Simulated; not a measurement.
Question: PbF₂ (fluorite, Fm-3m) is relaxed with PBE+D3(BJ) in a plane-wave PAW code. What lattice parameters of the conventional cell result?

Answer: a = 5.962 Å.

Question: Is it a metal or does it have a gap at this level?

Answer: A gap of 4.42 eV, indirect.

Measured, for comparison: a (Å) 5.940 [temperature not stated; as given in E. Cadelano, G. Cappellini, The European Physical Journal B (2011), arXiv:1107.5962] against 5.962. The calculation is for a static lattice.

The PBE+D3(BJ) relaxation kept the symmetry of its start; phonons on a q-mesh show no instability. Spin–orbit coupling is left out wherever it is not named.

Potentials: the later of the program's two PAW sets.
